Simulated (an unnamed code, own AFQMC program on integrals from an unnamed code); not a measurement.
**CH3 (doublet): quantum Monte Carlo beside coupled cluster as a fragment species, def2-TZVP**

Aim: compute CH3 (doublet) with auxiliary-field quantum Monte Carlo on the same integrals as coupled cluster, and set the energies side by side.

Method: def2-TZVP, frozen cores; program: unnamed code, Gaussian basis, and an in-house AFQMC program on its integrals; all values are calculated.

Plan: PBE (unrestricted); r2SCAN (unrestricted); PBE0 (unrestricted); B3LYP (unrestricted); wB97M-V (unrestricted); B2PLYP (unrestricted); CCSD(T) on UHF; CCSDT(Q) on UHF; CCSD(T) on UHF; CCSD(T) on UHF; Phaseless AFQMC, CISD trial on UHF.

## (1) The geometry

The geometry is a PBE0/def2-SVP stationary point (not a proven minimum).

4 atoms, charge 0, spin multiplicity 2.

Atoms are counted from 1 here; the program's logs count them from 0.

Bond lengths: C1–H2 1.090 Å, C1–H3 1.090 Å, C1–H4 1.090 Å. Angles: H2–C1–H3 120.0°, H2–C1–H4 120.0°, H3–C1–H4 120.0°.

Coordinates:

| atom | x (Å) | y (Å) | z (Å) |
| --- | --- | --- | --- |
| C1 | -0.7302 | 0.4542 | -0.3429 |
| H2 | -1.3155 | -0.4631 | -0.2743 |
| H3 | -0.1609 | 0.6713 | -1.2471 |
| H4 | -0.7141 | 1.1544 | 0.4926 |

## (2) PBE (unrestricted)

in.yaml reads:

```yaml
crystal:
  periodic: [false, false, false]
  atoms:
    - {symbol: C, position_ang: [-0.730160, 0.454164, -0.342948]}
    - {symbol: H, position_ang: [-1.315524, -0.463113, -0.274266]}
    - {symbol: H, position_ang: [-0.160931, 0.671341, -1.247150]}
    - {symbol: H, position_ang: [-0.714145, 1.154438, 0.492604]}
basis:
  gaussian: {orbitals: def2-TZVP}
magnetization: {spin_polarized: true, initial_magnetization: 1}
hamiltonian: {xc: {name: PBE}}
output: {orbitals: {seedname: orbitals}}
```

Started as:

```bash
$ dft run in.yaml --threads 1 --pin off --events-out ev --progress --plain --max-ram 8192MiB --backend cpu
```

Log:

```text
Functional definition: PBE
  name "PBE"
  cite "Perdew, Burke & Ernzerhof, Phys. Rev. Lett. 77, 3865 (1996) doi:10.1103/PhysRevLett.77.3865"
  parent pbe
  parameter kappa = 0.804
  parameter beta = 0.06672455060314922
  exchange = pbe_x(kappa = kappa, mu = beta*pi^2/3)
  correlation = pbe_c(beta = beta)
312 factors; their error is unknown
mean field evaluation 1: about -1078.4702 eV, gradient 2.9e1 eV
mean field evaluation 2: about -1075.0091 eV, gradient 3.7e1 eV
mean field evaluation 4: about -1082.7018 eV, gradient 9.3e-2 eV
mean field evaluation 8: about -1082.6885 eV, gradient 7.1e-3 eV
mean field -1082.68849340 eV, -39.7880682600 hartree, gradient 6.1e-6 eV, S^2 0.753806; 0 other end points of the search recorded, 0 dependent functions left out
reference -1082.68852009 eV, -39.7880692406 hartree; 5, 4 occupied and 44, 45 virtual orbitals, 312 factors
Total energy: -1082.68852009 eV, -39.7880692406 hartree
```

Wall time 0.36 s (1 thread of AMD EPYC 7R13 (Zen 3), shared host); peak memory 2.1 GiB.

From the report: ⟨S²⟩ of the determinant 0.754 (pure doublet: 0.75).

## (3) r2SCAN (unrestricted)

Edit in.yaml of step 2 so:

```diff
@@ -10,3 +10,2 @@
 magnetization: {spin_polarized: true, initial_magnetization: 1}
-hamiltonian: {xc: {name: PBE}}
-output: {orbitals: {seedname: orbitals}}
+hamiltonian: {xc: {name: r2SCAN}}
```

Launched as before.

Log:

```text
Functional definition: r2SCAN
  name "r2SCAN"
  cite "Furness, Kaplan, Ning, Perdew & Sun, J. Phys. Chem. Lett. 11, 8208 (2020) doi:10.1021/acs.jpclett.0c02405"
  cite "Furness, Kaplan, Ning, Perdew & Sun, J. Phys. Chem. Lett. 11, 9248 (2020) doi:10.1021/acs.jpclett.0c03077"
  parent r2scan
  parameter k0 = 0.174
  parameter k1 = 0.065
  parameter a1 = 4.9479
  exchange = r2scan_x(k0 = k0, k1 = k1, a1 = a1)
  correlation = r2scan_c
312 factors; their error is unknown
mean field evaluation 1: about -1080.4784 eV, gradient 2.6e1 eV
mean field evaluation 2: about -1079.7677 eV, gradient 2.7e1 eV
mean field evaluation 4: about -1083.7786 eV, gradient 1.4e-1 eV
mean field evaluation 8: about -1083.7660 eV, gradient 1.8e-2 eV
mean field -1083.76601302 eV, -39.8276663753 hartree, gradient 4.0e-5 eV, S^2 0.756628; 0 other end points of the search recorded, 0 dependent functions left out
reference -1083.76602202 eV, -39.8276667063 hartree; 5, 4 occupied and 44, 45 virtual orbitals, 312 factors
Total energy: -1083.76602202 eV, -39.8276667063 hartree
```

Wall time 0.72 s (1 thread of AMD EPYC 7R13 (Zen 3), shared host); peak memory 2.1 GiB.

From the report: ⟨S²⟩ of the determinant 0.757 (pure doublet: 0.75).

## (4) PBE0 (unrestricted)

Edit in.yaml of step 3 so:

```diff
@@ -10,2 +10,3 @@
 magnetization: {spin_polarized: true, initial_magnetization: 1}
-hamiltonian: {xc: {name: r2SCAN}}
+hamiltonian: {xc: {name: PBE0}}
+output: {orbitals: {seedname: orbitals}}
```

Launched as before.

Log:

```text
Functional definition: PBE0
  name "PBE0"
  cite "Adamo & Barone, J. Chem. Phys. 110, 6158 (1999) doi:10.1063/1.478522"
  cite "Perdew, Burke & Ernzerhof, Phys. Rev. Lett. 77, 3865 (1996) doi:10.1103/PhysRevLett.77.3865"
  parent pbe
  parameter a = 0.25
  parameter kappa = 0.804
  parameter beta = 0.06672455060314922
  exchange = (1 - a)*pbe_x(kappa = kappa, mu = beta*pi^2/3) + a*exact_x
  correlation = pbe_c(beta = beta)
312 factors; their error is unknown
mean field evaluation 1: about -1080.5814 eV, gradient 2.2e1 eV
mean field evaluation 2: about -1080.7644 eV, gradient 2.1e1 eV
mean field evaluation 4: about -1082.9870 eV, gradient 1.0e-1 eV
mean field evaluation 8: about -1082.9809 eV, gradient 1.8e-2 eV
mean field -1082.98093351 eV, -39.7988152358 hartree, gradient 1.1e-5 eV, S^2 0.754778; 0 other end points of the search recorded, 0 dependent functions left out
reference -1082.98095340 eV, -39.7988159665 hartree; 5, 4 occupied and 44, 45 virtual orbitals, 312 factors
Total energy: -1082.98095340 eV, -39.7988159665 hartree
```

Run time: 0.39 s. Hardware: 1 thread of AMD EPYC 7R13 (Zen 3), shared host; peak memory 2.1 GiB.

From the report: ⟨S²⟩ of the determinant 0.755 (pure doublet: 0.75).

## (5) B3LYP (unrestricted)

Edit in.yaml of step 4 so:

```diff
@@ -10,3 +10,2 @@
 magnetization: {spin_polarized: true, initial_magnetization: 1}
-hamiltonian: {xc: {name: PBE0}}
-output: {orbitals: {seedname: orbitals}}
+hamiltonian: {xc: {name: B3LYP}}
```

Launched as before.

Log:

```text
Functional definition: B3LYP
  name "B3LYP"
  cite "Stephens, Devlin, Chabalowski & Frisch, J. Phys. Chem. 98, 11623 (1994) doi:10.1021/j100096a001"
  cite "Becke, Phys. Rev. A 38, 3098 (1988) doi:10.1103/PhysRevA.38.3098"
  cite "Lee, Yang & Parr, Phys. Rev. B 37, 785 (1988) doi:10.1103/PhysRevB.37.785"
  cite "Vosko, Wilk & Nusair, Can. J. Phys. 58, 1200 (1980) doi:10.1139/p80-159"
  parameter a0 = 0.2
  parameter ax = 0.72
  parameter ac = 0.81
  exchange = (1 - a0 - ax)*slater_x + ax*b88_x + a0*exact_x
  correlation = (1 - ac)*vwn_rpa_c + ac*lyp_c
312 factors; their error is unknown
mean field evaluation 1: about -1081.5695 eV, gradient 2.5e1 eV
mean field evaluation 2: about -1081.1002 eV, gradient 2.6e1 eV
mean field evaluation 4: about -1084.6129 eV, gradient 9.6e-2 eV
mean field evaluation 8: about -1084.6048 eV, gradient 1.4e-3 eV
mean field -1084.60481506 eV, -39.8584917818 hartree, gradient 8.2e-6 eV, S^2 0.753738; 0 other end points of the search recorded, 0 dependent functions left out
reference -1084.60498657 eV, -39.8584980846 hartree; 5, 4 occupied and 44, 45 virtual orbitals, 312 factors
Total energy: -1084.60498657 eV, -39.8584980846 hartree
```

It took 0.36 s on 1 thread of AMD EPYC 7R13 (Zen 3), shared host; peak memory 2.1 GiB.

From the report: ⟨S²⟩ of the determinant 0.754 (pure doublet: 0.75).

## (6) wB97M-V (unrestricted)

Edit in.yaml of step 5 so:

```diff
@@ -10,2 +10,3 @@
 magnetization: {spin_polarized: true, initial_magnetization: 1}
-hamiltonian: {xc: {name: B3LYP}}
+hamiltonian: {xc: {name: wB97M-V}}
+output: {orbitals: {seedname: orbitals}}
```

The command is unchanged.

Log (excerpt; [...] marks lines left out):

```text
Functional definition: wB97M-V
  name "wB97M-V"
  cite "Mardirossian & Head-Gordon, J. Chem. Phys. 144, 214110 (2016) doi:10.1063/1.4952647"
  cite "Becke, J. Chem. Phys. 107, 8554 (1997) doi:10.1063/1.475007"
  cite "Vydrov & Van Voorhis, J. Chem. Phys. 133, 244103 (2010) doi:10.1063/1.3521275"
  # Of w^i u^j: cxij and so on, Table III.
[...]
  gx(w, u) = 1 - cx + cx01*u + cx10*w
  gss(w, u) = css00 + css04*u^4 + css10*w + css20*w^2 + css43*w^4*u^3
  gos(w, u) = cos00 + cos10*w + (cos20 + cos21*u)*w^2 + (cos60 + cos61*u)*w^6
[...]
      + integral(e_c_pw_mod_opposite_spin*gos(b97_w_opposite, b97_u_opposite)) + vv10(b, c)
312 factors; their error is unknown
102 factors; integrals over basis functions are off by at most 1.0e-5 eV
[...]
mean field -1083.48243524 eV, -39.8172450844 hartree, gradient 8.5e-5 eV, S^2 0.753319; 0 other end points of the search recorded, 0 dependent functions left out
reference -1083.48246555 eV, -39.8172461982 hartree; 5, 4 occupied and 44, 45 virtual orbitals, 312 factors
Total energy: -1083.48246555 eV, -39.8172461982 hartree
```

Run time: 1.2 s. Hardware: 1 thread of AMD EPYC 7R13 (Zen 3), shared host; peak memory 2.1 GiB.

From the report: ⟨S²⟩ of the determinant 0.753 (pure doublet: 0.75).

## (7) B2PLYP (unrestricted)

Edit in.yaml of step 6 so:

```diff
@@ -10,3 +10,3 @@
 magnetization: {spin_polarized: true, initial_magnetization: 1}
-hamiltonian: {xc: {name: wB97M-V}}
-output: {orbitals: {seedname: orbitals}}
+hamiltonian: {xc: {name: B2PLYP}}
+correlation: {electrons: outside_noble_gas}
```

Same command.

Log (excerpt; [...] marks lines left out):

```text
Functional definition: B2PLYP
  name "B2PLYP"
  cite "Grimme, J. Chem. Phys. 124, 034108 (2006) doi:10.1063/1.2148954"
  cite "Becke, Phys. Rev. A 38, 3098 (1988) doi:10.1103/PhysRevA.38.3098"
  cite "Lee, Yang & Parr, Phys. Rev. B 37, 785 (1988) doi:10.1103/PhysRevB.37.785"
[...]
349 factors; integrals over basis functions are off by at most 1.1e-3 eV
[...]
mean field -1081.89912479 eV, -39.7590594984 hartree, gradient 3.3e-6 eV, S^2 0.755994; 0 other end points of the search recorded, 0 dependent functions left out
1 core orbitals not correlated: weight in the atoms' cores, before any rotation towards them, 1.000 or more for the frozen orbitals, at most 0.000 for the correlated occupied ones
reference -1081.89923301 eV, -39.7590634755 hartree; 4, 3 occupied and 44, 45 virtual orbitals, 349 factors
second order -4.93901688 eV of doubles, -0.00000000 eV of singles
Total energy: -1083.23276757 eV, -39.8080699666 hartree
```

It took 0.45 s on 1 thread of AMD EPYC 7R13 (Zen 3), shared host; peak memory 2.1 GiB.

From the report: ⟨S²⟩ of the determinant 0.756 (pure doublet: 0.75).

## (8) CCSD(T) on UHF

Edit in.yaml of step 7 so:

```diff
@@ -10,3 +10,2 @@
 magnetization: {spin_polarized: true, initial_magnetization: 1}
-hamiltonian: {xc: {name: B2PLYP}}
-correlation: {electrons: outside_noble_gas}
+correlation: {method: ccsd_t, electrons: outside_noble_gas, hamiltonian_folder: ham}
```

Started as:

```bash
$ dft run in.yaml --threads 1 --pin off --events-out ev --progress --plain --max-ram 24576MiB --backend cuda --devices 0, --max-vram 18GiB
```

Log (excerpt; [...] marks lines left out):

```text
Functional definition: HF
  name "HF"
  cite "Fock, Z. Phys. 61, 126 (1930) doi:10.1007/BF01340294"
  parent pbe
[...]
349 factors; integrals over basis functions are off by at most 1.1e-3 eV
[...]
mean field -1076.94754284 eV, -39.5770922182 hartree, gradient 1.4e-6 eV, S^2 0.762236; 0 other end points of the search recorded, 0 dependent functions left out
1 core orbitals not correlated: weight in the atoms' cores, before any rotation towards them, 1.000 or more for the frozen orbitals, at most 0.000 for the correlated occupied ones
reference -1076.94754284 eV, -39.5770922182 hartree; 4, 3 occupied and 44, 45 virtual orbitals, 349 factors
second order -4.08571961 eV of doubles, -0.00000000 eV of singles
cycle   1  -4.52437401 eV  change   -4.4e-1 eV  update   4.1e-2
[...]
cycle   9  -4.68166683 eV  change   -8.5e-7 eV  update   2.3e-6
perturbative correction -0.11882058 eV, -0.0043665756 hartree
Total energy: -1081.74803025 eV, -39.7535068766 hartree
```

Wall time 6.5 s (1 × NVIDIA H100 80GB HBM3 with 1 thread of AMD EPYC 7R13 (Zen 3), shared host); peak host memory 2.1 GiB.

From the report: ⟨S²⟩ of the determinant 0.762 (pure doublet: 0.75); correlation -4.8005 eV; T1 0.009; largest double amplitude 0.04.

This run also writes the integrals to the folder ham.

## (9) CCSDT(Q) on UHF

Edit in.yaml of step 8 so:

```diff
@@ -10,2 +10,2 @@
 magnetization: {spin_polarized: true, initial_magnetization: 1}
-correlation: {method: ccsd_t, electrons: outside_noble_gas, hamiltonian_folder: ham}
+correlation: {method: ccsdt_q, electrons: outside_noble_gas}
```

Launched as before.

Log (excerpt; [...] marks lines left out):

```text
Functional definition: HF
  name "HF"
  cite "Fock, Z. Phys. 61, 126 (1930) doi:10.1007/BF01340294"
  parent pbe
[...]
676 factors; integrals over basis functions are off by at most 1.5e-7 eV
[...]
mean field -1076.94754265 eV, -39.5770922112 hartree, gradient 1.4e-6 eV, S^2 0.762236; 0 other end points of the search recorded, 0 dependent functions left out
1 core orbitals not correlated: weight in the atoms' cores, before any rotation towards them, 1.000 or more for the frozen orbitals, at most 0.000 for the correlated occupied ones
reference -1076.94754265 eV, -39.5770922112 hartree; 4, 3 occupied and 44, 45 virtual orbitals, 676 factors
second order -4.08574558 eV of doubles, -0.00000000 eV of singles
cycle   1  -4.52437662 eV  change   -4.4e-1 eV  update   4.8e-2
[...]
cycle  12  -4.81398915 eV  change    7.3e-9 eV  update   5.1e-7
perturbative correction -0.00282004 eV, -0.0001036346 hartree
Total energy: -1081.76435184 eV, -39.7541066840 hartree
```

It took 8 s on 1 × NVIDIA H100 80GB HBM3 with 1 thread of AMD EPYC 7R13 (Zen 3), shared host; peak host memory 2.1 GiB.

From the report: ⟨S²⟩ of the determinant 0.762 (pure doublet: 0.75); correlation -4.8168 eV; T1 0.009; largest double amplitude 0.04.

## (10) CCSD(T) on UHF

Edit in.yaml of step 9 so:

```diff
@@ -8,4 +8,4 @@
 basis:
-  gaussian: {orbitals: def2-TZVP}
+  gaussian: {orbitals: def2-TZVPP}
 magnetization: {spin_polarized: true, initial_magnetization: 1}
-correlation: {method: ccsdt_q, electrons: outside_noble_gas}
+correlation: {method: ccsd_t, electrons: outside_noble_gas}
```

Same command.

Log (excerpt; [...] marks lines left out):

```text
Functional definition: HF
  name "HF"
  cite "Fock, Z. Phys. 61, 126 (1930) doi:10.1007/BF01340294"
  parent pbe
[...]
412 factors; integrals over basis functions are off by at most 7.6e-4 eV
[...]
mean field -1076.97401344 eV, -39.5780649948 hartree, gradient 1.7e-6 eV, S^2 0.762244; 0 other end points of the search recorded, 0 dependent functions left out
1 core orbitals not correlated: weight in the atoms' cores, before any rotation towards them, 1.000 or more for the frozen orbitals, at most 0.000 for the correlated occupied ones
reference -1076.97401344 eV, -39.5780649948 hartree; 4, 3 occupied and 68, 69 virtual orbitals, 412 factors
second order -4.29328547 eV of doubles, -0.00000000 eV of singles
cycle   1  -4.70757760 eV  change   -4.1e-1 eV  update   4.0e-2
[...]
cycle   9  -4.86152054 eV  change    1.0e-6 eV  update   2.7e-6
perturbative correction -0.12881702 eV, -0.0047339382 hartree
Total energy: -1081.96435100 eV, -39.7614565175 hartree
```

Wall time 7 s (1 × NVIDIA H100 80GB HBM3 with 1 thread of AMD EPYC 7R13 (Zen 3), shared host); peak host memory 2.1 GiB.

From the report: ⟨S²⟩ of the determinant 0.762 (pure doublet: 0.75); correlation -4.9903 eV; T1 0.009; largest double amplitude 0.03.

## (11) CCSD(T) on UHF

Edit in.yaml of step 10 so:

```diff
@@ -8,3 +8,3 @@
 basis:
-  gaussian: {orbitals: def2-TZVPP}
+  gaussian: {orbitals: "def2-QZVPP.json"}
 magnetization: {spin_polarized: true, initial_magnetization: 1}
```

The command is unchanged.

Log (excerpt; [...] marks lines left out):

```text
Functional definition: HF
  name "HF"
  cite "Fock, Z. Phys. 61, 126 (1930) doi:10.1007/BF01340294"
  parent pbe
[...]
860 factors; integrals over basis functions are off by at most 1.0e-3 eV
[...]
mean field -1077.03044351 eV, -39.5801387615 hartree, gradient 2.5e-6 eV, S^2 0.762308; 0 other end points of the search recorded, 0 dependent functions left out
1 core orbitals not correlated: weight in the atoms' cores, before any rotation towards them, 1.000 or more for the frozen orbitals, at most 0.000 for the correlated occupied ones
reference -1077.03044351 eV, -39.5801387615 hartree; 4, 3 occupied and 142, 143 virtual orbitals, 860 factors
second order -4.57526375 eV of doubles, -0.00000000 eV of singles
cycle   1  -4.92791426 eV  change   -3.5e-1 eV  update   4.0e-2
[...]
cycle   9  -5.08568256 eV  change    4.8e-6 eV  update   3.6e-6
perturbative correction -0.14524853 eV, -0.0053377849 hartree
Total energy: -1082.26137459 eV, -39.7723719332 hartree
```

Wall time 8 s (1 × NVIDIA H100 80GB HBM3 with 1 thread of AMD EPYC 7R13 (Zen 3), shared host); peak host memory 2.1 GiB.

From the report: ⟨S²⟩ of the determinant 0.762 (pure doublet: 0.75); correlation -5.2309 eV; T1 0.009; largest double amplitude 0.03.

## (12) Phaseless AFQMC, CISD trial on UHF

It reads the integrals that the CCSD(T) run on this determinant wrote.

Started as:

```bash
$ afqmc ham --method phaseless --trial cisd --walkers 4000 --populations 20 --least-time 60 --time-step 0.005 --steps-per-block 50 --equilibration-blocks 28 --max-blocks 4000 --target-error 0.00016 --factor-cut 1e-05 --start spin_pure --seed 5965 --release-times 0.24,0.51,0.99,1.62,2.4 --release-step 0.03 --release-every 3 --taylor-order 6
```

Log:

```text
orbitals 48  electrons 4 3  factors 346 of 349
reference energy -39.57709222 Eh
CCSD correlation -0.17204809 Eh in 9 cycles, weight of the determinant in the CISD state 0.9362
energy of the start -39.748901 Eh
 block  time / (1/Eh)  mean weight  energy / Eh
     1     0.250  1.0002  -39.748733
     2     0.500  1.0000  -39.750206
     3     0.750  0.9999  -39.751461
     4     1.000  1.0000  -39.752244
     5     1.250  0.9999  -39.752849
     6     1.500  0.9999  -39.753148
     7     1.750  1.0001  -39.753361
     8     2.000  1.0000  -39.754061
     9     2.250  0.9999  -39.753815
    10     2.500  0.9998  -39.753643
    11     2.750  1.0004  -39.753864
    12     3.000  1.0002  -39.754237
    13     3.250  1.0001  -39.753866
    14     3.500  1.0001  -39.754156
    15     3.750  1.0000  -39.754175
    16     4.000  0.9996  -39.753883
    17     4.250  1.0002  -39.753458
    18     4.500  0.9999  -39.753472
    19     4.750  0.9998  -39.753792
    20     5.000  1.0003  -39.754171
    21     5.250  0.9999  -39.754283
    22     5.500  0.9999  -39.753968
    23     5.750  1.0000  -39.754194
    24     6.000  1.0004  -39.754432
    25     6.250  1.0000  -39.754326
    26     6.500  0.9999  -39.753914
    27     6.750  1.0000  -39.753874
    28     7.000  1.0001  -39.754032
    29     7.250  1.0000  -39.754147
    30     7.500  1.0000  -39.754478
    31     7.750  1.0001  -39.754344
    32     8.000  1.0001  -39.754500
    33     8.250  1.0000  -39.754794
    34     8.500  1.0001  -39.754499
    35     8.750  1.0000  -39.754048
    36     9.000  1.0000  -39.754383
    37     9.250  1.0000  -39.754123
    38     9.500  0.9999  -39.754022
    39     9.750  1.0000  -39.754086
    40    10.000  0.9999  -39.754490
    41    10.250  0.9997  -39.754055
    42    10.500  1.0002  -39.754029
    43    10.750  1.0000  -39.753797
    44    11.000  1.0002  -39.753808
    45    11.250  1.0002  -39.753770
    46    11.500  1.0001  -39.753806
    47    11.750  1.0001  -39.753644
    48    12.000  0.9997  -39.754183
    49    12.250  1.0000  -39.754150
    50    12.500  1.0000  -39.754142
    51    12.750  1.0000  -39.753672
    52    13.000  0.9999  -39.753632
    53    13.250  0.9998  -39.753430
    54    13.500  1.0000  -39.753552
    55    13.750  1.0003  -39.753673
    56    14.000  0.9997  -39.753828
    57    14.250  1.0002  -39.753866
    58    14.500  1.0001  -39.753868
    59    14.750  1.0000  -39.753944
    60    15.000  0.9995  -39.753742
    61    15.250  0.9999  -39.753724
    62    15.500  1.0001  -39.753883
    63    15.750  1.0000  -39.754296
    64    16.000  1.0003  -39.754096
    65    16.250  1.0001  -39.754340
    66    16.500  1.0000  -39.754147
    67    16.750  0.9996  -39.754262
    68    17.000  0.9998  -39.754637
    69    17.250  0.9999  -39.754348
    70    17.500  1.0000  -39.753936
    71    17.750  1.0000  -39.754107
    72    18.000  1.0000  -39.754212
    73    18.250  1.0003  -39.754615
    74    18.500  1.0000  -39.754804
    75    18.750  1.0000  -39.754846
    76    19.000  0.9998  -39.754536
    77    19.250  0.9997  -39.754216
    78    19.500  1.0000  -39.754466
error from the spread of 20 populations
released: time / (1/Eh)  energy / Eh  error  mean overlap
  0.24  -39.754104  0.000055  0.9999
  0.51  -39.754175  0.000046  0.9977
  0.99  -39.754241  0.000039  0.9908
  1.62  -39.754123  0.000040  0.9877
  2.40  -39.754183  0.000051  0.9849
energy -39.754119 +/- 0.000076 Eh
```

Energy -1081.7647 ± 0.0021 eV. Caveats: constraint bias not in the error.

## (13) AFQMC on the ladder

On the UHF determinant, counted from CCSDT(Q) (a yardstick, not exact):

| level | energy (eV) | from CCSDT(Q) (kJ/mol) | statistical error (kJ/mol) |
| --- | --- | --- | --- |
| HF | -1076.9475 | +464.8 |  |
| MP2 | -1081.0333 | +70.5 |  |
| CCSD | -1081.6292 | +13.0 |  |
| CCSD(T) | -1081.7480 | +1.6 |  |
| CCSDT(Q) | -1081.7644 | 0.0 |  |
| Phaseless AFQMC, CISD trial, step 0.005, 4000 walkers | -1081.7647 | 0.0 | 0.2 |

The functionals' totals stand on their own zeros and serve differences with other points: PBE -1082.689 eV; r2SCAN -1083.766 eV; PBE0 -1082.981 eV; B3LYP -1084.605 eV; wB97M-V -1083.482 eV; B2PLYP -1083.233 eV.

## (14) Results

```
                                        quantity             value
                    CCSD(T) on UHF from CCSDT(Q)       +1.6 kJ/mol
Phaseless AFQMC, CISD trial on UHF from CCSDT(Q)  0.0 ± 0.2 kJ/mol
```

**Reading.** On UHF the phaseless walk with the CISD trial lies 0.0 kJ/mol from CCSDT(Q), within three error bars. Error bars are statistical and leave out the constraint, the time step and what remains of the start.
